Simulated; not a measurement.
**BCl2 (sextet): one geometry, many settings**

What do other methods and options give for BCl2 (sextet) at this geometry, and how long do they take?

Computed with an electronic-structure code, Gaussian basis. Level: the settings change from run to run.

20 further runs of the same task are left out: 9 that didn't finish, 11 set aside as unsound or not needed. Runs told in other sessions of the task aren't counted.

## (1) The geometry

The geometry is a PBE0/def2-TZVP stationary point (not a proven minimum) of the parent state, kept for this charge and spin.

3 atoms, charge 0, spin multiplicity 6.

Atoms are counted from 1 here; the program's logs count them from 0.

Bond lengths: B1–Cl2 1.837 Å, B1–Cl3 1.837 Å. Angles: Cl2–B1–Cl3 89.7°.

## (2) HF (ROHF)/def2-mTZVP

in.yaml

```yaml
crystal:
  periodic: [false, false, false]
  atoms:
    - {symbol: B, position_ang: [0.000000, -1.130054, 0.000000]}
    - {symbol: Cl, position_ang: [0.000000, 0.172299, -1.295539]}
    - {symbol: Cl, position_ang: [0.000000, 0.172299, 1.295539]}
basis:
  gaussian: {orbitals: def2-mTZVP}
magnetization: {spin_polarized: false, initial_magnetization: 5}
hamiltonian: {xc: hf, pseudopotentials: {relativity: none}}
output: {forces: true, orbitals: {seedname: orbitals}}
```

The run is started by

```bash
$ dft run in.yaml --threads 1 --pin off --events-out ev --progress --plain --max-ram 2393MiB
```

Standard output, shortened:

```text
Functional definition: HF
  name "HF"
  cite "Fock, Z. Phys. 61, 126 (1930) doi:10.1007/BF01340294"
  parent pbe
[...]
547 factors; integrals over basis functions are off by at most 8.8e-4 eV
[...]
mean field -25666.25112498 eV, -943.2173316332 hartree, gradient 3.3e-6 eV, S^2 8.750000; 8 other end points of the search recorded, 0 dependent functions left out
[...]
reference -25666.25112498 eV, -943.2173316332 hartree; 22, 17 occupied and 41, 46 virtual orbitals, 547 factors
WARN: the results are in doubt because the forces break the atoms' symmetry
Total energy: -25666.25112498 eV, -943.2173316332 hartree
Atom 0 at     0.000000    -1.130054     0.000000 Å, force     0.000000    -8.863853    -2.892506 eV/Å
Atom 1 at     0.000000     0.172299    -1.295539 Å, force    -0.000000     2.978067    -2.750260 eV/Å
Atom 2 at     0.000000     0.172299     1.295539 Å, force    -0.000000     5.885786     5.642766 eV/Å
Dipole moment:    -0.000000     0.843785     0.036123 e Å
In doubt: the forces break the atoms' symmetry
```

Run time: 3.6 s. Hardware: 1 thread of Arm Neoverse V2, shared host.

Mind the lines of doubt at the end of the log.

## (3) MP2 on UHF/cc-pVDZ

in.yaml

```yaml
crystal:
  periodic: [false, false, false]
  atoms:
    - {symbol: B, position_ang: [0.000000, -1.130054, 0.000000]}
    - {symbol: Cl, position_ang: [0.000000, 0.172299, -1.295539]}
    - {symbol: Cl, position_ang: [0.000000, 0.172299, 1.295539]}
basis:
  gaussian: {orbitals: cc-pVDZ}
magnetization: {spin_polarized: true, initial_magnetization: 5}
correlation: {method: mp2, electrons: all}
accuracy: high
```

Launched as before.

Standard output, shortened:

```text
Functional definition: HF
  name "HF"
  cite "Fock, Z. Phys. 61, 126 (1930) doi:10.1007/BF01340294"
  parent pbe
[...]
1085 factors; integrals over basis functions are off by at most 3.3e-9 eV
[...]
mean field -25666.12207849 eV, -943.2125892620 hartree, gradient 1.5e-8 eV, S^2 8.767763; 25 other end points of the search recorded, 0 dependent functions left out
reference -25666.12207849 eV, -943.2125892620 hartree; 22, 17 occupied and 28, 33 virtual orbitals, 1085 factors
second order -8.01127455 eV of doubles, -0.00000000 eV of singles
Total energy: -25674.13335303 eV, -943.5069981713 hartree
```

Run time: 8 s. Hardware: 1 thread of Arm Neoverse V2, shared host.

From the report: ⟨S²⟩ of the determinant 8.768 (pure sextet: 8.75).

## (4) HF (ROHF)/cc-pVDZ

Edit in.yaml of step 3 so:

```diff
@@ -8,4 +8,4 @@
   gaussian: {orbitals: cc-pVDZ}
-magnetization: {spin_polarized: true, initial_magnetization: 5}
-correlation: {method: mp2, electrons: all}
-accuracy: high
+magnetization: {spin_polarized: false, initial_magnetization: 5}
+hamiltonian: {xc: hf}
+output: {forces: true, orbitals: {seedname: orbitals}}
```

The command is unchanged.

Standard output, shortened:

```text
Functional definition: HF
  name "HF"
  cite "Fock, Z. Phys. 61, 126 (1930) doi:10.1007/BF01340294"
  parent pbe
[...]
523 factors; integrals over basis functions are off by at most 1.1e-3 eV
[...]
mean field -25665.83102038 eV, -943.2018930740 hartree, gradient 8.1e-6 eV, S^2 8.750000; 7 other end points of the search recorded, 0 dependent functions left out
[...]
reference -25665.83102038 eV, -943.2018930740 hartree; 22, 17 occupied and 28, 33 virtual orbitals, 523 factors
WARN: the results are in doubt because the forces break the atoms' symmetry
Total energy: -25665.83102038 eV, -943.2018930740 hartree
Atom 0 at     0.000000    -1.130054     0.000000 Å, force     0.000000    -9.742689    -2.298681 eV/Å
Atom 1 at     0.000000     0.172299    -1.295539 Å, force     0.000000     3.715958    -3.394133 eV/Å
Atom 2 at     0.000000     0.172299     1.295539 Å, force    -0.000000     6.026731     5.692814 eV/Å
Dipole moment:    -0.000000     0.881347     0.051353 e Å
In doubt: the forces break the atoms' symmetry
```

It took 2.5 s on 1 thread of Arm Neoverse V2, shared host.

Mind the lines of doubt at the end of the log.

## (5) NEVPT2(13,9)/STO-3G

Edit in.yaml of step 4 so:

```diff
@@ -7,5 +7,6 @@
 basis:
-  gaussian: {orbitals: cc-pVDZ}
+  gaussian: {orbitals: STO-3G}
 magnetization: {spin_polarized: false, initial_magnetization: 5}
-hamiltonian: {xc: hf}
-output: {forces: true, orbitals: {seedname: orbitals}}
+hamiltonian: {pseudopotentials: {relativity: none}}
+correlation: {method: sc_nevpt2, electrons: valence, active_space: {window: {electrons: 13, orbitals: 9}}}
+accuracy: high
```

Same command.

Standard output, shortened:

```text
Functional definition: HF
  name "HF"
  cite "Fock, Z. Phys. 61, 126 (1930) doi:10.1007/BF01340294"
  parent pbe
[...]
408 factors; integrals over basis functions are off by at most 1.8e-8 eV
[...]
mean field -25385.92084760 eV, -932.9153839543 hartree, gradient 8.4e-8 eV, S^2 8.750000; 24 other end points of the search recorded, 0 dependent functions left out
[...]
reference -25385.72599734 eV, -932.9082233393 hartree; 22, 17 occupied and 1, 6 virtual orbitals, 408 factors
state -25386.14929467 eV, -932.9237792291 hartree
state -25386.14929467 eV, -932.9237792291 hartree; corrected -25386.32057648 eV, -932.9300737195 hartree
Total energy: -25386.32057648 eV, -932.9300737195 hartree
```

Run time: 1.9 s. Hardware: 1 thread of Arm Neoverse V2, shared host.

From the report: 33 determinants; active occupations 2.00, 2.00, 1.77, 1.77, 1.23, 1.23, 1.00, 1.00, 1.00.

## (6) HF (ROHF)/6-31G

in.yaml

```yaml
crystal:
  periodic: [false, false, false]
  atoms:
    - {symbol: B, position_ang: [0.000000, -1.130054, 0.000000]}
    - {symbol: Cl, position_ang: [0.000000, 0.172299, -1.295539]}
    - {symbol: Cl, position_ang: [0.000000, 0.172299, 1.295539]}
basis:
  gaussian: {orbitals: 6-31G}
magnetization: {spin_polarized: false, initial_magnetization: 5}
hamiltonian: {xc: hf}
scf: {lower_state_search: off}
output: {orbitals: {seedname: orbitals}}
```

Same command.

Standard output, shortened:

```text
Functional definition: HF
  name "HF"
  cite "Fock, Z. Phys. 61, 126 (1930) doi:10.1007/BF01340294"
  parent pbe
[...]
407 factors; integrals over basis functions are off by at most 1.4e-4 eV
[...]
mean field -25662.91387010 eV, -943.0946897785 hartree, gradient 2.7e-6 eV, S^2 8.750000; 0 other end points of the search recorded, 0 dependent functions left out
reference -25662.91387010 eV, -943.0946897785 hartree; 22, 17 occupied and 13, 18 virtual orbitals, 407 factors
Total energy: -25662.91387010 eV, -943.0946897785 hartree
Checks for a lower state left out: stability, starts, cluster_reference, orbital_swaps, neighbouring_geometries, increment
```

Wall time 0.27 s (1 thread of Arm Neoverse V2, shared host).

## (7) BCCD on ROHF/6-31G

Edit in.yaml of step 6 so:

```diff
@@ -9,4 +9,3 @@
 magnetization: {spin_polarized: false, initial_magnetization: 5}
-hamiltonian: {xc: hf}
-scf: {lower_state_search: off}
-output: {orbitals: {seedname: orbitals}}
+correlation: {method: bccd, electrons: all}
+accuracy: high
```

The command is unchanged.

Standard output, shortened:

```text
Functional definition: HF
  name "HF"
  cite "Fock, Z. Phys. 61, 126 (1930) doi:10.1007/BF01340294"
  parent pbe
[...]
754 factors; integrals over basis functions are off by at most 3.1e-9 eV
[...]
mean field -25662.91459541 eV, -943.0947164329 hartree, gradient 4.7e-8 eV, S^2 8.750000; 33 other end points of the search recorded, 0 dependent functions left out
[...]
determinant -25662.91459541 eV, -943.0947164329 hartree, with singles and doubles -25665.86382897 eV, -943.2030987673 hartree
determinant -25662.62804612 eV, -943.0841859410 hartree, with singles and doubles -25665.31214323 eV, -943.1828246905 hartree
determinant -25662.28637632 eV, -943.0716298073 hartree, with singles and doubles -25665.26453515 eV, -943.1810751256 hartree
determinant -25662.26740379 eV, -943.0709325796 hartree, with singles and doubles -25664.86951552 eV, -943.1665584221 hartree
[...]
determinant -25659.66815870 eV, -942.9754120844 hartree, with singles and doubles -25664.45483267 eV, -943.1513191085 hartree
determinant -25659.47898060 eV, -942.9684599176 hartree, with singles and doubles -25663.86791072 eV, -943.1297501243 hartree
determinant -25662.91459541 eV, -943.0947164329 hartree, with singles and doubles -25665.95441931 eV, -943.2064279010 hartree
determinant -25661.47419627 eV, -943.0417827409 hartree, with singles and doubles -25665.94894664 eV, -943.2062267841 hartree
determinant -25660.97890992 eV, -943.0235813032 hartree, with singles and doubles -25665.45216461 eV, -943.1879703812 hartree
reference -25661.47419627 eV, -943.0417827409 hartree; 22, 17 occupied and 13, 18 virtual orbitals, 754 factors
second order -3.88713245 eV of doubles, -0.17954695 eV of singles
cycle   1  -4.47783328 eV  change   -3.1e-3 eV  update   5.0e-3
[...]
cycle  30  -4.46443173 eV  change    1.4e-9 eV  update  6.3e-10
WARN: these amplitudes may be one of several solutions (largest doubles amplitude 0.32, level shift 6.40 eV)
Total energy: -25665.93862800 eV, -943.2058475809 hartree
```

Wall time 29 s (1 thread of Arm Neoverse V2, shared host).

From the report: correlation -4.4644 eV; largest double amplitude 0.32. The report flags that the cluster equations may have other roots.

## (8) CCSD(T) on UHF/cc-pVDZ

in.yaml

```yaml
crystal:
  periodic: [false, false, false]
  atoms:
    - {symbol: B, position_ang: [0.000000, -1.130054, 0.000000]}
    - {symbol: Cl, position_ang: [0.000000, 0.172299, -1.295539]}
    - {symbol: Cl, position_ang: [0.000000, 0.172299, 1.295539]}
basis:
  gaussian: {orbitals: cc-pVDZ}
magnetization: {spin_polarized: true, initial_magnetization: 5}
correlation: {method: ccsd_t, electrons: outside_noble_gas}
scf: {lower_state_search: off}
```

Launched as before.

Standard output, shortened:

```text
Functional definition: HF
  name "HF"
  cite "Fock, Z. Phys. 61, 126 (1930) doi:10.1007/BF01340294"
  parent pbe
[...]
523 factors; integrals over basis functions are off by at most 1.1e-3 eV
[...]
mean field -25666.12185613 eV, -943.2125810904 hartree, gradient 5.6e-6 eV, S^2 8.767763; 0 other end points of the search recorded, 0 dependent functions left out
11 core orbitals not correlated: weight in the atoms' cores, before any rotation towards them, 1.000 or more for the frozen orbitals, at most 0.000 for the correlated occupied ones
reference -25666.12185613 eV, -943.2125810904 hartree; 11, 6 occupied and 28, 33 virtual orbitals, 523 factors
second order -7.63912421 eV of doubles, -0.00000000 eV of singles
cycle   1  -8.37409803 eV  change   -7.3e-1 eV  update   7.7e-2
[...]
cycle  18  -8.76544197 eV  change    8.2e-6 eV  update   5.5e-6
perturbative correction -0.26572594 eV, -0.0097652480 hartree
Total energy: -25675.15302403 eV, -943.5444703895 hartree
Checks for a lower state left out: stability, starts, cluster_reference, orbital_swaps, neighbouring_geometries, increment
```

It took 1.4 s on 1 thread of Arm Neoverse V2, shared host.

From the report: ⟨S²⟩ of the determinant 8.768 (pure sextet: 8.75); correlation -9.0312 eV; T1 0.040; largest double amplitude 0.10.

## (9) CCSDT(Q)/B on UHF/6-31G

Edit in.yaml of step 8 so:

```diff
@@ -7,5 +7,5 @@
 basis:
-  gaussian: {orbitals: cc-pVDZ}
+  gaussian: {orbitals: 6-31G}
 magnetization: {spin_polarized: true, initial_magnetization: 5}
-correlation: {method: ccsd_t, electrons: outside_noble_gas}
-scf: {lower_state_search: off}
+correlation: {method: ccsdt_q_b, electrons: outside_noble_gas}
+accuracy: high
```

Same command.

Standard output, shortened:

```text
Functional definition: HF
  name "HF"
  cite "Fock, Z. Phys. 61, 126 (1930) doi:10.1007/BF01340294"
  parent pbe
[...]
754 factors; integrals over basis functions are off by at most 3.1e-9 eV
[...]
mean field -25662.98843999 eV, -943.0974301712 hartree, gradient 8.0e-8 eV, S^2 8.756615; 34 other end points of the search recorded, 0 dependent functions left out
determinant -25662.98843999 eV, -943.0974301712 hartree, with singles and doubles -25665.71237744 eV, -943.1975330261 hartree
determinant -25662.68309597 eV, -943.0862089856 hartree, with singles and doubles -25665.15433800 eV, -943.1770254551 hartree
determinant -25662.35607970 eV, -943.0741913592 hartree, with singles and doubles -25665.11383359 eV, -943.1755369454 hartree
determinant -25662.31017316 eV, -943.0725043251 hartree, with singles and doubles -25664.71194752 eV, -943.1607679047 hartree
[...]
determinant -25660.22701602 eV, -942.9959497123 hartree, with singles and doubles -25664.24073235 eV, -943.1434510667 hartree
determinant -25659.85098886 eV, -942.9821309690 hartree, with singles and doubles -25664.24054863 eV, -943.1434443149 hartree
determinant -25659.73176526 eV, -942.9777495823 hartree, with singles and doubles -25663.82672028 eV, -943.1282364039 hartree
[...]
11 core orbitals not correlated: weight in the atoms' cores, before any rotation towards them, 1.000 or more for the frozen orbitals, at most 0.000 for the correlated occupied ones
reference -25661.74766488 eV, -943.0518325270 hartree; 11, 6 occupied and 13, 18 virtual orbitals, 754 factors
second order -3.43260245 eV of doubles, -0.00000000 eV of singles
cycle   1  -3.41118551 eV  change   -7.2e-1 eV  update   8.7e-2
[...]
cycle  41  -4.23761849 eV  change   7.9e-10 eV  update  4.2e-10
perturbative correction -0.03447111 eV, -0.0012667900 hartree
WARN: these amplitudes may be one of several solutions (largest doubles amplitude 0.36, level shift 5.69 eV)
Total energy: -25666.01975448 eV, -943.2088289241 hartree
```

It took 36 s on 1 thread of Arm Neoverse V2, shared host; peak memory 0.41 GiB.

From the report: ⟨S²⟩ of the determinant 8.776 (pure sextet: 8.75); correlation -4.2721 eV; T1 0.022; largest double amplitude 0.36. The report flags that the cluster equations may have other roots.

## (10) HF (UHF)/cc-pVDZ

Edit in.yaml of step 9 so:

```diff
@@ -7,5 +7,5 @@
 basis:
-  gaussian: {orbitals: 6-31G}
+  gaussian: {orbitals: cc-pVDZ}
 magnetization: {spin_polarized: true, initial_magnetization: 5}
-correlation: {method: ccsdt_q_b, electrons: outside_noble_gas}
-accuracy: high
+hamiltonian: {xc: hf}
+output: {forces: true, orbitals: {seedname: orbitals}}
```

Launched as before.

Standard output, shortened:

```text
Functional definition: HF
  name "HF"
  cite "Fock, Z. Phys. 61, 126 (1930) doi:10.1007/BF01340294"
  parent pbe
[...]
523 factors; integrals over basis functions are off by at most 1.1e-3 eV
[...]
mean field -25666.12185613 eV, -943.2125810904 hartree, gradient 2.1e-7 eV, S^2 8.767763; 6 other end points of the search recorded, 0 dependent functions left out
[...]
reference -25666.12185613 eV, -943.2125810904 hartree; 22, 17 occupied and 28, 33 virtual orbitals, 523 factors
WARN: the results are in doubt because the forces break the atoms' symmetry
Total energy: -25666.12185613 eV, -943.2125810904 hartree
Atom 0 at     0.000000    -1.130054     0.000000 Å, force    -0.000000    -9.714767     2.421232 eV/Å
Atom 1 at     0.000000     0.172299    -1.295539 Å, force     0.000000     6.074366    -5.716088 eV/Å
Atom 2 at     0.000000     0.172299     1.295539 Å, force     0.000000     3.640400     3.294856 eV/Å
Dipole moment:    -0.000000     0.876224    -0.052362 e Å
In doubt: the forces break the atoms' symmetry
```

Run time: 2.9 s. Hardware: 1 thread of Arm Neoverse V2, shared host.

From the report: ⟨S²⟩ of the determinant 8.768 (pure sextet: 8.75). The program marks this result as in doubt; its last lines say why.

## (11) All runs side by side

 † marks a result that the program doubts.

```
                    level         correlated  functions  energy (eV)    time
   HF (ROHF)/def2-mTZVP †                            63  -25666.2511   3.6 s
       MP2 on UHF/cc-pVDZ                all         50  -25674.1334     8 s
      HF (ROHF)/cc-pVDZ †                            50  -25665.8310   2.5 s
      NEVPT2(13,9)/STO-3G            valence         23  -25386.3206   1.9 s
          HF (ROHF)/6-31G                            35  -25662.9139  0.27 s
     BCCD on ROHF/6-31G †                all         35  -25665.9386    29 s
   CCSD(T) on UHF/cc-pVDZ  outside noble gas         50  -25675.1530   1.4 s
CCSDT(Q)/B on UHF/6-31G †  outside noble gas         35  -25666.0198    36 s
       HF (UHF)/cc-pVDZ †                            50  -25666.1219   2.9 s
```

## (12) Summary of results

```
quantity                            value
    runs                                9
quickest          HF (ROHF)/6-31G, 0.27 s
 slowest  CCSDT(Q)/B on UHF/6-31G †, 36 s
```

What this shows: Total energies in different bases, with other cores or another treatment of relativity can't be set against each other. CCSDT(Q)/B on UHF/6-31G † took 133 times as long as HF (ROHF)/6-31G; the jobs differ in more than the method.
